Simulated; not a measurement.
# AlH3 (singlet): correlated methods under varied settings at distance Al1–H3 = 2.185 Å

Aim: run AlH3 (singlet) at one geometry under a spread of methods and options, and see what each costs and gives.

Program: an electronic-structure code, Gaussian basis. Level of theory: the settings change from run to run. These are calculated values, not measurements.

21 further runs of the same task are left out: 9 for a known fault of the program, 9 that didn't finish, 3 set aside as unsound or not needed.

## (1) The system

The geometry derives from a PBE0/def2-TZVP stationary point (not a proven minimum). One bond is set to the value named and the two fragments are kept rigid.

4 atoms, charge 0, spin multiplicity 1.

Atoms are counted from 1 here; the program's logs count them from 0.

Bond lengths: Al1–H2 1.586 Å, Al1–H4 1.586 Å. Angles: H2–Al1–H4 120.0°.

## (2) BCCD(T)/6-31G

in.yaml

```yaml
crystal:
  periodic: [false, false, false]
  atoms:
    - {symbol: Al, position_ang: [0.010228, -0.017334, 0.000035]}
    - {symbol: H, position_ang: [1.596004, -0.002283, -0.000048]}
    - {symbol: H, position_ang: [-1.100182, 1.864473, -0.003809]}
    - {symbol: H, position_ang: [-0.769625, -1.398179, 0.002908]}
basis:
  gaussian: {orbitals: 6-31G}
magnetization: {spin_polarized: true, initial_magnetization: 0}
hamiltonian: {xc: {name: r2SCAN}}
correlation: {method: bccd_t, electrons: outside_noble_gas, diis_vectors: 12}
```

Launch:

```bash
$ dft run in.yaml --threads 1 --pin off --events-out ev --progress --plain --max-ram 2393MiB
```

Output (excerpt; [...] marks lines left out):

```text
Functional definition: r2SCAN
  name "r2SCAN"
  cite "Furness, Kaplan, Ning, Perdew & Sun, J. Phys. Chem. Lett. 11, 8208 (2020) doi:10.1021/acs.jpclett.0c02405"
  cite "Furness, Kaplan, Ning, Perdew & Sun, J. Phys. Chem. Lett. 11, 9248 (2020) doi:10.1021/acs.jpclett.0c03077"
  parent r2scan
[...]
234 factors; integrals over basis functions are off by at most 1.5e-4 eV
[...]
mean field -6641.86927735 eV, -244.0841939219 hartree, gradient 6.3e-7 eV, S^2 0.000000; 0 other end points of the search recorded, 0 dependent functions left out
5 core orbitals not correlated: weight in the atoms' cores, before any rotation towards them, 1.000 or more for the frozen orbitals, at most 0.000 for the correlated occupied ones
reference -6626.98584552 eV, -243.5372378904 hartree; 3, 3 occupied and 11, 11 virtual orbitals, 234 factors
second order -1.34851969 eV of doubles, -0.09981853 eV of singles
cycle   1  -1.78568049 eV  change   -3.4e-1 eV  update   5.9e-2
[...]
cycle   9  -2.00376049 eV  change    2.5e-6 eV  update   2.6e-6
perturbative correction -0.02739222 eV, -0.0010066455 hartree
Total energy: -6629.01699823 eV, -243.6118813758 hartree
```

Wall time 1.4 s (1 thread of Arm Neoverse V2, shared host).

From the report: ⟨S²⟩ of the determinant 0.000 (pure singlet: 0.00); correlation -2.0312 eV; largest double amplitude 0.17.

## (3) NEVPT2(2,10)/cc-pVDZ

in.yaml

```yaml
crystal:
  periodic: [false, false, false]
  atoms:
    - {symbol: Al, position_ang: [0.010228, -0.017334, 0.000035]}
    - {symbol: H, position_ang: [1.596004, -0.002283, -0.000048]}
    - {symbol: H, position_ang: [-1.100182, 1.864473, -0.003809]}
    - {symbol: H, position_ang: [-0.769625, -1.398179, 0.002908]}
basis:
  gaussian: {orbitals: cc-pVDZ}
correlation: {method: sc_nevpt2, electrons: valence, active_space: {window: {electrons: 2, orbitals: 10}}}
output: {forces: true}
```

Same command.

Output (excerpt; [...] marks lines left out):

```text
Functional definition: HF
  name "HF"
  cite "Fock, Z. Phys. 61, 126 (1930) doi:10.1007/BF01340294"
  parent pbe
[...]
308 factors; integrals over basis functions are off by at most 1.5e-3 eV
[...]
mean field -6628.25535658 eV, -243.5838915616 hartree, gradient 4.3e-7 eV, S^2 0.000000; 0 other end points of the search recorded, 0 dependent functions left out
reference -6628.25535658 eV, -243.5838915616 hartree; 8, 8 occupied and 25, 25 virtual orbitals, 308 factors
state -6629.18254004 eV, -243.6179649251 hartree
state -6629.18254004 eV, -243.6179649251 hartree; corrected -6630.61155687 eV, -243.6704803252 hartree
WARN: 1 active orbitals are nearly empty or full. The corrections depend on them more than the energy does, and are more stable in an active space without them
[...]
Total energy: -6630.61155687 eV, -243.6704803252 hartree
Atom 0 at     0.010228    -0.017334     0.000035 Å, force    -1.168640     1.980489    -0.004046 eV/Å
Atom 1 at     1.596004    -0.002283    -0.000048 Å, force    -0.114869     0.145824    -0.000297 eV/Å
Atom 2 at    -1.100182     1.864473    -0.003809 Å, force     1.355623    -2.297368     0.004693 eV/Å
Atom 3 at    -0.769625    -1.398179     0.002908 Å, force    -0.072113     0.171054    -0.000350 eV/Å
Dipole moment:     0.104592    -0.177251     0.000362 e Å
```

It took 5 s on 1 thread of Arm Neoverse V2, shared host.

From the report: 44 determinants; active occupations 1.93, 0.06, 0.00, 0.00, 0.00, 0.00, 0.00, 0.00, 0.00, 0.00. The report marks this result as in doubt.

## (4) CCSDT(Q)/B/cc-pVDZ

Edit in.yaml of step 3 so:

```diff
@@ -9,3 +9,5 @@
   gaussian: {orbitals: cc-pVDZ}
-correlation: {method: sc_nevpt2, electrons: valence, active_space: {window: {electrons: 2, orbitals: 10}}}
-output: {forces: true}
+magnetization: {spin_polarized: false}
+hamiltonian: {xc: {name: r2SCAN}}
+correlation: {method: ccsdt_q_b, electrons: outside_noble_gas}
+accuracy: high
```

The command is unchanged.

Output (excerpt; [...] marks lines left out):

```text
Functional definition: r2SCAN
  name "r2SCAN"
  cite "Furness, Kaplan, Ning, Perdew & Sun, J. Phys. Chem. Lett. 11, 8208 (2020) doi:10.1021/acs.jpclett.0c02405"
  cite "Furness, Kaplan, Ning, Perdew & Sun, J. Phys. Chem. Lett. 11, 9248 (2020) doi:10.1021/acs.jpclett.0c03077"
  parent r2scan
[...]
672 factors; integrals over basis functions are off by at most 3.6e-9 eV
[...]
mean field -6642.64841608 eV, -244.1128267421 hartree, gradient 1.3e-8 eV, S^2 0.000000; 0 other end points of the search recorded, 0 dependent functions left out
5 core orbitals not correlated: weight in the atoms' cores, before any rotation towards them, 1.000 or more for the frozen orbitals, at most 0.000 for the correlated occupied ones
reference -6628.06559032 eV, -243.5769177799 hartree; 3, 3 occupied and 25, 25 virtual orbitals, 672 factors
second order -2.23655477 eV of doubles, -0.11550227 eV of singles
cycle   1  -2.81282029 eV  change   -4.6e-1 eV  update   6.0e-2
[...]
cycle  22  -3.08226868 eV  change   1.3e-10 eV  update  1.7e-10
perturbative correction -0.00161198 eV, -0.0000592393 hartree
Total energy: -6631.14947098 eV, -243.6902483039 hartree
```

Run time: 3.4 s. Hardware: 1 thread of Arm Neoverse V2, shared host.

From the report: correlation -3.0839 eV; T1 0.016; largest double amplitude 0.14. The orbitals are Kohn-Sham ones, so correlation energy and T1 don't compare with those on Hartree-Fock orbitals.

## (5) CCSDT(Q)/B on UHF/cc-pVDZ

Edit in.yaml of step 4 so:

```diff
@@ -8,6 +8,5 @@
 basis:
-  gaussian: {orbitals: cc-pVDZ}
-magnetization: {spin_polarized: false}
-hamiltonian: {xc: {name: r2SCAN}}
+  gaussian: {orbitals: cc-pVDZ, point_charges: [{charge: -1.00, position_ang: [5.405, 0.218, -0.775]}]}
+magnetization: {spin_polarized: true, initial_magnetization: 0}
 correlation: {method: ccsdt_q_b, electrons: outside_noble_gas}
-accuracy: high
+output: {forces: true}
```

Same command.

Output (excerpt; [...] marks lines left out):

```text
Functional definition: HF
  name "HF"
  cite "Fock, Z. Phys. 61, 126 (1930) doi:10.1007/BF01340294"
  parent pbe
[...]
594 factors; integrals over basis functions are off by at most 2.4e-7 eV
[...]
mean field -6628.30293055 eV, -243.5856398727 hartree, gradient 5.6e-7 eV, S^2 0.000000; 2 other end points of the search recorded, 0 dependent functions left out
5 core orbitals not correlated: weight in the atoms' cores, before any rotation towards them, 1.000 or more for the frozen orbitals, at most 0.000 for the correlated occupied ones
reference -6628.30293055 eV, -243.5856398727 hartree; 3, 3 occupied and 25, 25 virtual orbitals, 594 factors
second order -2.11705013 eV of doubles, -0.00000000 eV of singles
cycle   1  -2.60911217 eV  change   -4.9e-1 eV  update   6.4e-2
[...]
cycle  13  -2.90897203 eV  change    3.7e-7 eV  update   3.1e-7
perturbative correction -0.00137253 eV, -0.0000504397 hartree
[...]
Total energy: -6631.21327511 eV, -243.6925930626 hartree
Atom 0 at     0.010228    -0.017334     0.000035 Å, force    -0.777638     2.092038    -0.052489 eV/Å
Atom 1 at     1.596004    -0.002283    -0.000048 Å, force    -0.159221     0.136951     0.033127 eV/Å
Atom 2 at    -1.100182     1.864473    -0.003809 Å, force     1.216735    -2.265884     0.014972 eV/Å
Atom 3 at    -0.769625    -1.398179     0.002908 Å, force    -0.257940     0.047614     0.007773 eV/Å
Dipole moment:     0.298555    -0.213738    -0.015699 e Å
```

Run time: 15 s. Hardware: 1 thread of Arm Neoverse V2, shared host; peak memory 0.35 GiB.

From the report: ⟨S²⟩ of the determinant 0.000 (pure singlet: 0.00); correlation -2.9103 eV; T1 0.016; largest double amplitude 0.13.

## (6) CCSDT(Q) on RHF/aug-cc-pVDZ

in.yaml

```yaml
crystal:
  periodic: [false, false, false]
  atoms:
    - {symbol: Al, position_ang: [0.010228, -0.017334, 0.000035]}
    - {symbol: H, position_ang: [1.596004, -0.002283, -0.000048]}
    - {symbol: H, position_ang: [-1.100182, 1.864473, -0.003809]}
    - {symbol: H, position_ang: [-0.769625, -1.398179, 0.002908]}
basis:
  gaussian: {orbitals: aug-cc-pVDZ}
magnetization: {spin_polarized: false}
correlation: {method: ccsdt_q, electrons: valence}
output: {forces: true}
```

Launched as before.

Output (excerpt; [...] marks lines left out):

```text
Functional definition: HF
  name "HF"
  cite "Fock, Z. Phys. 61, 126 (1930) doi:10.1007/BF01340294"
  parent pbe
[...]
914 factors; integrals over basis functions are off by at most 2.6e-7 eV
[...]
mean field -6628.28735330 eV, -243.5850674192 hartree, gradient 1.2e-6 eV, S^2 0.000000; 0 other end points of the search recorded, 0 dependent functions left out
5 core orbitals not correlated: weight in the atoms' cores, before any rotation towards them, 1.000 or more for the frozen orbitals, at most 0.000 for the correlated occupied ones
reference -6628.28735330 eV, -243.5850674192 hartree; 3, 3 occupied and 46, 46 virtual orbitals, 914 factors
second order -2.25701153 eV of doubles, -0.00000000 eV of singles
cycle   1  -2.78038933 eV  change   -5.2e-1 eV  update   6.6e-2
[...]
cycle  13  -3.09500026 eV  change   -6.9e-7 eV  update   3.6e-7
perturbative correction -0.00166465 eV, -0.0000611747 hartree
[...]
Total energy: -6631.38401820 eV, -243.6988677554 hartree
Atom 0 at     0.010228    -0.017334     0.000035 Å, force    -1.225612     2.077040    -0.004243 eV/Å
Atom 1 at     1.596004    -0.002283    -0.000048 Å, force     0.019135     0.115132    -0.000238 eV/Å
Atom 2 at    -1.100182     1.864473    -0.003809 Å, force     1.316511    -2.231086     0.004558 eV/Å
Atom 3 at    -0.769625    -1.398179     0.002908 Å, force    -0.110034     0.038913    -0.000077 eV/Å
Dipole moment:     0.123543    -0.209367     0.000428 e Å
```

It took 39 s on 1 thread of Arm Neoverse V2, shared host; peak memory 0.85 GiB.

From the report: correlation -3.0967 eV; T1 0.014; largest double amplitude 0.06.

## (7) The runs in one table

Where basis and cores are those of an earlier FCI/cc-pVDZ run (-6631.1803 eV), and the state is the same kind, the miss against it is given. † marks a result that the program doubts.

| level | correlated | functions | energy (eV) | from FCI (meV) | time |
| --- | --- | --- | --- | --- | --- |
| BCCD(T)/6-31G (on r2SCAN orbitals) | outside noble gas | 19 | -6629.0170 |  | 1.4 s |
| NEVPT2(2,10)/cc-pVDZ † | valence | 33 | -6630.6116 |  | 5 s |
| CCSDT(Q)/B/cc-pVDZ (on r2SCAN orbitals) | outside noble gas | 33 | -6631.1495 | 30.8 | 3.4 s |
| CCSDT(Q)/B on UHF/cc-pVDZ (beside a point charge) | outside noble gas | 33 | -6631.2133 |  | 15 s |
| CCSDT(Q) on RHF/aug-cc-pVDZ | valence | 54 | -6631.3840 |  | 39 s |

## (8) Outcome

| quantity | value |
| --- | --- |
| runs | 5 |
| quickest | BCCD(T)/6-31G (on r2SCAN orbitals), 1.4 s |
| slowest | CCSDT(Q) on RHF/aug-cc-pVDZ, 39 s |

Total energies in different bases, with other cores or another treatment of relativity can't be set against each other. CCSDT(Q) on RHF/aug-cc-pVDZ took 29 times as long as BCCD(T)/6-31G (on r2SCAN orbitals); the jobs differ in more than the method. Cores frozen from Kohn-Sham orbitals shift the total energy.
